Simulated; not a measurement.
In DFT-PBE with PAW potentials, YN in the rock salt structure (Fm-3m) relaxes to a = 4.906 Å. Y has 6 nearest neighbours from 2.45 Å (octahedral); N has 6 nearest neighbours from 2.45 Å (octahedral). Against the elements it lies at -1.69 eV/atom, with no fitted shifts.

It is gapped at this level: 0.21 eV (indirect). The valence maximum lies at Γ and the conduction minimum at X (3 equivalent valleys). Gap from PBE with spin–orbit coupling: 0.19 eV. The electron mass is 0.11, 0.11, 1.3 mₑ (principal values).

The bulk modulus is 159 GPa.

Measured, for comparison: a (Å) 4.877 [temperature not stated; as given in G. Soto, M.G. Moreno-Armenta, A. Reyes-Serrato, Computational Materials Science (2007), arXiv:cond-mat/0703568] against 4.906; ΔH_f (eV/atom) -1.55 [room temperature; 298 K; as given in Rico Friedrich, Stefano Curtarolo, The Journal of Chemical Physics (2024), arXiv:2310.18187] against -1.69. The calculation is for a static lattice.

The PBE relaxation kept the symmetry of its start. The run is not spin-polarised. The references are the lowest solids computed at this level, not always the standard phases (solids in place of the gases). Spin–orbit coupling is left out wherever it is not named.

Potentials: the later of the program's two PAW sets.
